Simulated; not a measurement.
# SiP+ (triplet): the correlation ladder at distance Si1–P2 = 3.135 Å, 6-31G

How much of the correlation energy of SiP+ (triplet) does each wave-function method recover here?

Computed with an electronic-structure code, Gaussian basis. Level: 6-31G, core rule «outside noble gas», up to 10 orbitals frozen.

The runs, in order: UHF; CCSD(T) on ROHF; CCSD(T) on UHF; BCCD(T) on ROHF; CISD; CCSDT(Q) on ROHF; CCSDT(Q) on UHF; CISDTQ; CCSDTQ on ROHF; CCSDTQ on UHF; CASSCF and MRCISD+Q, 4 electrons in 4 orbitals; CASSCF and NEVPT2, 4 electrons in 4 orbitals; CASSCF and MRCISD+Q, 8 electrons in 8 orbitals; CASSCF and NEVPT2, 8 electrons in 8 orbitals; Full CI.

20 further runs of the same task are left out: 2 for a known fault of the program, 17 that didn't finish, 1 set aside as unsound or not needed.

**1. What is computed**

The geometry derives from a PBE0/def2-TZVP stationary point (not a proven minimum). One bond is set to the value named and the two fragments are kept rigid.

2 atoms, charge 1, spin multiplicity 3.

Atoms are counted from 1 here; the program's logs count them from 0.

No contacts short enough for the rule that draws bonds.

In the tables R marks a restricted open-shell determinant and U an unrestricted one; 'pair' is the active space of 4 electrons in 4 orbitals; 'valence' is the active space of 8 electrons in 8 orbitals; energies count from the table's Hartree-Fock row.

**2. UHF**

in.yaml

```yaml
crystal:
  periodic: [false, false, false]
  atoms:
    - {symbol: Si, position_ang: [0.000000, 0.000000, 0.000000]}
    - {symbol: P, position_ang: [0.000000, 0.000000, 3.135000]}
basis:
  gaussian: {orbitals: 6-31G}
total_charge: 1
magnetization: {spin_polarized: true, initial_magnetization: 2}
hamiltonian: {xc: hf}
output: {orbitals: {seedname: orbitals}}
```

On the command line:

```bash
> dft run in.yaml --threads 1 --pin off --events-out ev --progress --plain --max-ram 2393MiB
```

The log of the run:

```text
Functional definition: HF
  name "HF"
  cite "Fock, Z. Phys. 61, 126 (1930) doi:10.1007/BF01340294"
  parent pbe
  exchange = exact_x
  correlation = 0
280 factors; integrals over basis functions are off by at most 1.2e-4 eV
mean field evaluation 1: about -17117.7665 eV, gradient 1.4e1 eV
mean field evaluation 2: about -17117.7702 eV, gradient 1.4e1 eV
mean field evaluation 4: about -17121.2550 eV, gradient 2.8e0 eV
mean field evaluation 8: about -17122.4971 eV, gradient 4.5e-1 eV
mean field evaluation 16: about -17122.5182 eV, gradient 2.1e-1 eV
mean field evaluation 32: about -17122.6611 eV, gradient 2.1e-1 eV
mean field evaluation 64: about -17122.5058 eV, gradient 2.1e-1 eV
mean field evaluation 96: about -17120.9117 eV, gradient 2.6e-1 eV
mean field evaluation 128: about -17122.5038 eV, gradient 3.9e-2 eV
mean field -17122.66903567 eV, -629.2464808988 hartree, gradient 1.8e-6 eV, S^2 2.994695; 5 other end points of the search recorded, 0 dependent functions left out
reference -17122.66903567 eV, -629.2464808988 hartree; 15, 13 occupied and 11, 13 virtual orbitals, 280 factors
Total energy: -17122.66903567 eV, -629.2464808988 hartree
```

Wall time 0.39 s (1 thread of Arm Neoverse V2, shared host).

From the report: ⟨S²⟩ of the determinant 2.995 (pure triplet: 2.00). The determinant is far from a pure spin state, so its energy mixes those of several spin states (harmless only where they are near-degenerate, as at dissociation).

**3. CCSD(T) on ROHF**

in.yaml

```yaml
crystal:
  periodic: [false, false, false]
  atoms:
    - {symbol: Si, position_ang: [0.000000, 0.000000, 0.000000]}
    - {symbol: P, position_ang: [0.000000, 0.000000, 3.135000]}
basis:
  gaussian: {orbitals: 6-31G}
total_charge: 1
magnetization: {spin_polarized: false, initial_magnetization: 2}
correlation: {method: ccsd_t, electrons: outside_noble_gas}
output: {forces: true}
```

The command is unchanged.

The log of the run, shortened:

```text
Functional definition: HF
  name "HF"
  cite "Fock, Z. Phys. 61, 126 (1930) doi:10.1007/BF01340294"
  parent pbe
[...]
280 factors; integrals over basis functions are off by at most 1.2e-4 eV
[...]
mean field -17121.58128090 eV, -629.2065066485 hartree, gradient 1.6e-6 eV, S^2 2.000000; 21 other end points of the search recorded, 0 dependent functions left out
[...]
determinant -17121.58128090 eV, -629.2065066485 hartree, with singles and doubles -17124.24762738 eV, -629.3044930742 hartree
determinant -17121.03289481 eV, -629.1863538313 hartree, with singles and doubles -17122.90606972 eV, -629.2551917397 hartree
determinant -17120.90219408 eV, -629.1815506681 hartree, with singles and doubles -17122.85992095 eV, -629.2534958035 hartree
determinant -17120.58065881 eV, -629.1697344650 hartree, with singles and doubles -17123.89340394 eV, -629.2914756028 hartree
[...]
determinant -17120.58065881 eV, -629.1697344650 hartree, with singles and doubles -17124.09634268 eV, -629.2989334639 hartree
unrestricted determinant -17122.66903567 eV, -629.2464808988 hartree, S^2 2.9947
10 core orbitals not correlated: weight in the atoms' cores, before any rotation towards them, 1.000 or more for the frozen orbitals, at most 0.000 for the correlated occupied ones
reference -17121.58128090 eV, -629.2065066485 hartree; 5, 3 occupied and 11, 13 virtual orbitals, 280 factors
second order -1.61022940 eV of doubles, -0.02581222 eV of singles
cycle   1  -2.67130305 eV  change    3.3e-7 eV  update   3.3e-6
[...]
cycle   4  -2.67130642 eV  change   -1.0e-6 eV  update   4.9e-7
perturbative correction -0.06549397 eV, -0.0024068592 hartree
[...]
Total energy: -17124.31808130 eV, -629.3070822081 hartree
Atom 0 at     0.000000     0.000000     0.000000 Å, force     0.000000    -0.000000     0.958372 eV/Å
Atom 1 at     0.000000     0.000000     3.135000 Å, force    -0.000000     0.000000    -0.958372 eV/Å
Dipole moment:     0.000000     0.000000    -1.026099 e Å
```

It took 3 s on 1 thread of Arm Neoverse V2, shared host.

From the report: correlation -2.7368 eV; T1 0.078; largest double amplitude 0.28.

**4. CCSD(T) on UHF**

Changes to in.yaml since step 3:

```diff
@@ -8,3 +8,3 @@
 total_charge: 1
-magnetization: {spin_polarized: false, initial_magnetization: 2}
+magnetization: {spin_polarized: true, initial_magnetization: 2}
 correlation: {method: ccsd_t, electrons: outside_noble_gas}
```

Launched as before.

The log of the run, shortened:

```text
Functional definition: HF
  name "HF"
  cite "Fock, Z. Phys. 61, 126 (1930) doi:10.1007/BF01340294"
  parent pbe
[...]
280 factors; integrals over basis functions are off by at most 1.2e-4 eV
[...]
mean field -17122.66903567 eV, -629.2464808988 hartree, gradient 8.0e-7 eV, S^2 2.994695; 28 other end points of the search recorded, 0 dependent functions left out
determinant -17122.66903567 eV, -629.2464808988 hartree, with singles and doubles -17124.07820025 eV, -629.2982667421 hartree
determinant -17122.50388577 eV, -629.2404117522 hartree, with singles and doubles -17124.23511100 eV, -629.3040331057 hartree
determinant -17121.60333300 eV, -629.2073170481 hartree, with singles and doubles -17123.99945578 eV, -629.2953729360 hartree
determinant -17121.57832379 eV, -629.2063979767 hartree, with singles and doubles -17123.60208626 eV, -629.2807698758 hartree
[...]
determinant -17121.56551242 eV, -629.2059271675 hartree, with singles and doubles -17124.23508328 eV, -629.3040320872 hartree
10 core orbitals not correlated: weight in the atoms' cores, before any rotation towards them, 1.000 or more for the frozen orbitals, at most 0.000 for the correlated occupied ones
reference -17122.50388577 eV, -629.2404117522 hartree; 5, 3 occupied and 11, 13 virtual orbitals, 280 factors
second order -0.96258825 eV of doubles, -0.00000000 eV of singles
cycle   1  -1.77506380 eV  change    1.6e-6 eV  update   2.7e-6
[...]
cycle   4  -1.77506185 eV  change   -8.2e-8 eV  update   7.6e-7
perturbative correction -0.04852318 eV, -0.0017831940 hartree
[...]
Total energy: -17124.32747081 eV, -629.3074272661 hartree
Atom 0 at     0.000000     0.000000     0.000000 Å, force     0.000000     0.000000     0.994001 eV/Å
Atom 1 at     0.000000     0.000000     3.135000 Å, force    -0.000000    -0.000000    -0.994001 eV/Å
Dipole moment:    -0.000000     0.000000    -1.024976 e Å
```

Wall time 3.8 s (1 thread of Arm Neoverse V2, shared host).

From the report: ⟨S²⟩ of the determinant 2.730 (pure triplet: 2.00); correlation -1.8236 eV; T1 0.079; largest double amplitude 0.27. The determinant is far from a pure spin state, so its energy mixes those of several spin states (harmless only where they are near-degenerate, as at dissociation).

**5. BCCD(T) on ROHF**

in.yaml

```yaml
crystal:
  periodic: [false, false, false]
  atoms:
    - {symbol: Si, position_ang: [0.000000, 0.000000, 0.000000]}
    - {symbol: P, position_ang: [0.000000, 0.000000, 3.135000]}
basis:
  gaussian: {orbitals: 6-31G}
total_charge: 1
magnetization: {spin_polarized: false, initial_magnetization: 2}
correlation: {method: bccd_t, electrons: outside_noble_gas}
```

Launched as before.

The log of the run, shortened:

```text
Functional definition: HF
  name "HF"
  cite "Fock, Z. Phys. 61, 126 (1930) doi:10.1007/BF01340294"
  parent pbe
[...]
280 factors; integrals over basis functions are off by at most 1.2e-4 eV
[...]
mean field -17121.58128090 eV, -629.2065066485 hartree, gradient 1.6e-6 eV, S^2 2.000000; 21 other end points of the search recorded, 0 dependent functions left out
[...]
determinant -17121.58128090 eV, -629.2065066485 hartree, with singles and doubles -17124.24762738 eV, -629.3044930742 hartree
determinant -17121.03289481 eV, -629.1863538313 hartree, with singles and doubles -17122.90606972 eV, -629.2551917397 hartree
determinant -17120.90219408 eV, -629.1815506681 hartree, with singles and doubles -17122.85992095 eV, -629.2534958035 hartree
determinant -17120.58065881 eV, -629.1697344650 hartree, with singles and doubles -17123.89340394 eV, -629.2914756028 hartree
[...]
determinant -17119.24919836 eV, -629.1208041958 hartree, with singles and doubles -17121.15094704 eV, -629.1906921708 hartree
determinant -17121.58128090 eV, -629.2065066485 hartree, with singles and doubles -17124.25258428 eV, -629.3046752369 hartree
determinant -17120.58065881 eV, -629.1697344650 hartree, with singles and doubles -17124.09634268 eV, -629.2989334639 hartree
unrestricted determinant -17122.66903567 eV, -629.2464808988 hartree, S^2 2.9947
10 core orbitals not correlated: weight in the atoms' cores, before any rotation towards them, 1.000 or more for the frozen orbitals, at most 0.000 for the correlated occupied ones
reference -17121.58128090 eV, -629.2065066485 hartree; 5, 3 occupied and 11, 13 virtual orbitals, 280 factors
second order -1.61022940 eV of doubles, -0.02581222 eV of singles
cycle   1  -2.66141588 eV  change    9.9e-3 eV  update   3.4e-2
[...]
cycle  17  -2.65936070 eV  change   -1.6e-6 eV  update   3.2e-6
perturbative correction -0.06905880 eV, -0.0025378642 hartree
Total energy: -17124.30970041 eV, -629.3067742160 hartree
```

It took 2.9 s on 1 thread of Arm Neoverse V2, shared host.

From the report: correlation -2.7284 eV; largest double amplitude 0.25.

**6. CISD**

Changes to in.yaml since step 5:

```diff
@@ -9,2 +9,2 @@
 magnetization: {spin_polarized: false, initial_magnetization: 2}
-correlation: {method: bccd_t, electrons: outside_noble_gas}
+correlation: {active_space: {ras: {orbitals: [3, 2, 11], electrons: 8, max_holes: 2, max_particles: 2}, fixed_orbitals: true}}
```

Launched as before.

The log of the run, shortened:

```text
Functional definition: HF
  name "HF"
  cite "Fock, Z. Phys. 61, 126 (1930) doi:10.1007/BF01340294"
  parent pbe
[...]
280 factors; integrals over basis functions are off by at most 1.2e-4 eV
[...]
mean field -17121.58128090 eV, -629.2065066485 hartree, gradient 1.6e-6 eV, S^2 2.000000; 13 other end points of the search recorded, 0 dependent functions left out
reference -17121.58128090 eV, -629.2065066485 hartree; 15, 13 occupied and 11, 13 virtual orbitals, 280 factors
state -17124.03555675 eV, -629.2966996224 hartree
Total energy: -17124.03555675 eV, -629.2966996224 hartree
```

Wall time 1.1 s (1 thread of Arm Neoverse V2, shared host).

From the report: 2,750 determinants.

**7. CCSDT(Q) on ROHF**

Changes to in.yaml since step 6:

```diff
@@ -9,2 +9,2 @@
 magnetization: {spin_polarized: false, initial_magnetization: 2}
-correlation: {active_space: {ras: {orbitals: [3, 2, 11], electrons: 8, max_holes: 2, max_particles: 2}, fixed_orbitals: true}}
+correlation: {method: ccsdt_q, electrons: outside_noble_gas}
```

The command is unchanged.

The log of the run, shortened:

```text
Functional definition: HF
  name "HF"
  cite "Fock, Z. Phys. 61, 126 (1930) doi:10.1007/BF01340294"
  parent pbe
[...]
489 factors; integrals over basis functions are off by at most 7.3e-8 eV
[...]
mean field -17121.58132867 eV, -629.2065084039 hartree, gradient 2.5e-6 eV, S^2 2.000000; 21 other end points of the search recorded, 0 dependent functions left out
[...]
determinant -17121.58132867 eV, -629.2065084039 hartree, with singles and doubles -17124.24766981 eV, -629.3044946337 hartree
determinant -17121.03297883 eV, -629.1863569192 hartree, with singles and doubles -17122.90616336 eV, -629.2551951807 hartree
determinant -17120.90227923 eV, -629.1815537975 hartree, with singles and doubles -17122.86000108 eV, -629.2534987483 hartree
determinant -17120.58073154 eV, -629.1697371378 hartree, with singles and doubles -17123.89345903 eV, -629.2914776275 hartree
[...]
determinant -17119.24932589 eV, -629.1208088824 hartree, with singles and doubles -17121.15106489 eV, -629.1906965017 hartree
determinant -17121.58132867 eV, -629.2065084039 hartree, with singles and doubles -17124.25262359 eV, -629.3046766815 hartree
determinant -17120.58073154 eV, -629.1697371378 hartree, with singles and doubles -17124.09637471 eV, -629.2989346411 hartree
unrestricted determinant -17122.66908294 eV, -629.2464826359 hartree, S^2 2.9947
10 core orbitals not correlated: weight in the atoms' cores, before any rotation towards them, 1.000 or more for the frozen orbitals, at most 0.000 for the correlated occupied ones
reference -17121.58132867 eV, -629.2065084039 hartree; 5, 3 occupied and 11, 13 virtual orbitals, 489 factors
second order -1.61027445 eV of doubles, -0.02581021 eV of singles
cycle   1  -2.13077625 eV  change   -4.9e-1 eV  update   1.2e-1
[...]
cycle  25  -2.76909193 eV  change    3.8e-7 eV  update   8.1e-7
perturbative correction -0.01127808 eV, -0.0004144619 hartree
Total energy: -17124.36169868 eV, -629.3086851172 hartree
```

Wall time 5.5 s (1 thread of Arm Neoverse V2, shared host).

From the report: correlation -2.7804 eV; T1 0.081; largest double amplitude 0.29.

**8. CCSDT(Q) on UHF**

Changes to in.yaml since step 7:

```diff
@@ -8,3 +8,3 @@
 total_charge: 1
-magnetization: {spin_polarized: false, initial_magnetization: 2}
+magnetization: {spin_polarized: true, initial_magnetization: 2}
 correlation: {method: ccsdt_q, electrons: outside_noble_gas}
```

Same command.

The log of the run, shortened:

```text
Functional definition: HF
  name "HF"
  cite "Fock, Z. Phys. 61, 126 (1930) doi:10.1007/BF01340294"
  parent pbe
[...]
489 factors; integrals over basis functions are off by at most 7.3e-8 eV
[...]
mean field -17122.66908294 eV, -629.2464826359 hartree, gradient 9.8e-7 eV, S^2 2.994693; 28 other end points of the search recorded, 0 dependent functions left out
determinant -17122.66908294 eV, -629.2464826359 hartree, with singles and doubles -17124.07825082 eV, -629.2982686004 hartree
determinant -17122.50393719 eV, -629.2404136419 hartree, with singles and doubles -17124.23514653 eV, -629.3040344116 hartree
determinant -17121.60342787 eV, -629.2073205344 hartree, with singles and doubles -17123.99950904 eV, -629.2953748935 hartree
determinant -17121.57841506 eV, -629.2064013309 hartree, with singles and doubles -17123.60216211 eV, -629.2807726631 hartree
[...]
determinant -17121.60342787 eV, -629.2073205344 hartree, with singles and doubles -17124.22426013 eV, -629.3036343438 hartree
determinant -17121.56965264 eV, -629.2060793177 hartree, with singles and doubles -17124.24514401 eV, -629.3044018123 hartree
determinant -17121.56560898 eV, -629.2059307162 hartree, with singles and doubles -17124.23512646 eV, -629.3040336741 hartree
10 core orbitals not correlated: weight in the atoms' cores, before any rotation towards them, 1.000 or more for the frozen orbitals, at most 0.000 for the correlated occupied ones
reference -17122.50393719 eV, -629.2404136419 hartree; 5, 3 occupied and 11, 13 virtual orbitals, 489 factors
second order -0.96261154 eV of doubles, -0.00000000 eV of singles
cycle   1  -1.29045603 eV  change   -3.3e-1 eV  update   7.3e-2
[...]
cycle  33  -1.85202960 eV  change   -5.1e-7 eV  update   3.3e-7
perturbative correction -0.00703163 eV, -0.0002584076 hartree
Total energy: -17124.36299843 eV, -629.3087328821 hartree
```

Run time: 6.5 s. Hardware: 1 thread of Arm Neoverse V2, shared host.

From the report: ⟨S²⟩ of the determinant 2.730 (pure triplet: 2.00); correlation -1.8591 eV; T1 0.089; largest double amplitude 0.30. The determinant is far from a pure spin state, so its energy mixes those of several spin states (harmless only where they are near-degenerate, as at dissociation).

**9. CISDTQ**

in.yaml

```yaml
crystal:
  periodic: [false, false, false]
  atoms:
    - {symbol: Si, position_ang: [0.000000, 0.000000, 0.000000]}
    - {symbol: P, position_ang: [0.000000, 0.000000, 3.135000]}
basis:
  gaussian: {orbitals: 6-31G}
total_charge: 1
magnetization: {spin_polarized: false, initial_magnetization: 2}
correlation: {active_space: {ras: {orbitals: [3, 2, 11], electrons: 8, max_holes: 4, max_particles: 4}, fixed_orbitals: true}}
```

The command is unchanged.

The log of the run, shortened:

```text
Functional definition: HF
  name "HF"
  cite "Fock, Z. Phys. 61, 126 (1930) doi:10.1007/BF01340294"
  parent pbe
[...]
280 factors; integrals over basis functions are off by at most 1.2e-4 eV
[...]
mean field -17121.58128090 eV, -629.2065066485 hartree, gradient 1.6e-6 eV, S^2 2.000000; 13 other end points of the search recorded, 0 dependent functions left out
reference -17121.58128090 eV, -629.2065066485 hartree; 15, 13 occupied and 11, 13 virtual orbitals, 280 factors
state -17124.35361046 eV, -629.3083878807 hartree
Total energy: -17124.35361046 eV, -629.3083878807 hartree
```

Wall time 3.4 s (1 thread of Arm Neoverse V2, shared host).

From the report: 142,604 determinants.

**10. CCSDTQ on ROHF**

Changes to in.yaml since step 9:

```diff
@@ -9,2 +9,2 @@
 magnetization: {spin_polarized: false, initial_magnetization: 2}
-correlation: {active_space: {ras: {orbitals: [3, 2, 11], electrons: 8, max_holes: 4, max_particles: 4}, fixed_orbitals: true}}
+correlation: {method: ccsdtq, electrons: outside_noble_gas}
```

Same command.

The log of the run, shortened:

```text
Functional definition: HF
  name "HF"
  cite "Fock, Z. Phys. 61, 126 (1930) doi:10.1007/BF01340294"
  parent pbe
[...]
489 factors; integrals over basis functions are off by at most 7.3e-8 eV
[...]
mean field -17121.58132867 eV, -629.2065084039 hartree, gradient 2.5e-6 eV, S^2 2.000000; 21 other end points of the search recorded, 0 dependent functions left out
[...]
determinant -17121.58132867 eV, -629.2065084039 hartree, with singles and doubles -17124.24766981 eV, -629.3044946337 hartree
determinant -17121.03297883 eV, -629.1863569192 hartree, with singles and doubles -17122.90616336 eV, -629.2551951807 hartree
determinant -17120.90227923 eV, -629.1815537975 hartree, with singles and doubles -17122.86000108 eV, -629.2534987483 hartree
determinant -17120.58073154 eV, -629.1697371378 hartree, with singles and doubles -17123.89345903 eV, -629.2914776275 hartree
[...]
determinant -17119.24932589 eV, -629.1208088824 hartree, with singles and doubles -17121.15106489 eV, -629.1906965017 hartree
determinant -17121.58132867 eV, -629.2065084039 hartree, with singles and doubles -17124.25262359 eV, -629.3046766815 hartree
determinant -17120.58073154 eV, -629.1697371378 hartree, with singles and doubles -17124.09637471 eV, -629.2989346411 hartree
unrestricted determinant -17122.66908294 eV, -629.2464826359 hartree, S^2 2.9947
10 core orbitals not correlated: weight in the atoms' cores, before any rotation towards them, 1.000 or more for the frozen orbitals, at most 0.000 for the correlated occupied ones
reference -17121.58132867 eV, -629.2065084039 hartree; 5, 3 occupied and 11, 13 virtual orbitals, 489 factors
second order -1.61027445 eV of doubles, -0.02581021 eV of singles
cycle   1  -2.13077625 eV  change   -4.9e-1 eV  update   1.2e-1
[...]
cycle  29  -2.78012718 eV  change    7.5e-8 eV  update   6.3e-7
Total energy: -17124.36145585 eV, -629.3086761933 hartree
```

Wall time 23 s (1 thread of Arm Neoverse V2, shared host).

From the report: correlation -2.7801 eV; T1 0.080; largest double amplitude 0.29.

[end of part 1 of 2]
